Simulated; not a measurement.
## 1T (CdI2-type) HfS2: properties by level of theory

Reference values: lattice constant a 3.635 Å (measured, temperature not stated, not corrected to a static lattice; as tabulated in Björkman (2014), arXiv:1406.2436); lattice parameter c 5.83 Å (measured, temperature not stated, zero-point anharmonic expansion removed (computed with revB86b-DF2); no thermal correction; as tabulated in Björkman (2014), arXiv:1406.2436); band gap 1.8 eV (measured, temperature not stated, no zero-point or thermal correction, fundamental, indirect, sources range from 1.80 to 1.96; as tabulated in Rybak et al. (2022), arXiv:2210.12074).

```tsv
level (code)	lattice parameter a (Å)	lattice parameter c (Å)	band gap (eV)
PBE	3.651	6.822	1.25
PBE+SOC	3.649	6.822	1.18
PBEsol	3.592	5.941	0.93
```

Differences from the reference values (errors of the level alone only where the reference is corrected to a static lattice):

| level | lattice constant a (%) | lattice parameter c (%) |
|---|---|---|
| PBE | +0.44 | +17.0 |
| PBE+SOC | +0.39 | +17.0 |
| PBEsol | -1.18 | +1.90 |

Nearest: lattice constant a, not ranked (reference at room or unstated temperature); lattice parameter c, not ranked (reference at room or unstated temperature).

Computed values are for a static lattice. Levels without +SOC have no spin–orbit coupling; where heavier elements are present it shifts gaps, mostly down, and can invert bands.  PBE, PBE+SOC: the cell comes from a level without a dispersion term, which matters for the spacing of layers, chains or molecules. Lattice parameters are those of each level's own relaxed cell. Band gaps are at that cell for PBE and PBE+SOC, but at the measured cell for PBEsol (atoms relaxed with PBEsol), so the PBE and PBEsol gaps differ by cell as well as by functional. The program's density-functional and Hartree–Fock values are scalar-relativistic unless marked +SOC, with PAW data made under PBE.

Caveats: the cell comes from a level without a dispersion term, which matters for the spacing of layers, chains or molecules (PBE, PBE+SOC, PBEsol). The program's density-functional and Hartree–Fock values are scalar-relativistic unless marked +SOC, with PAW data made under PBE.

Differences are worked out from the printed values.

The computed numbers hold no vibrational or temperature effects.

The program is a quantum-chemistry and plane-wave code.
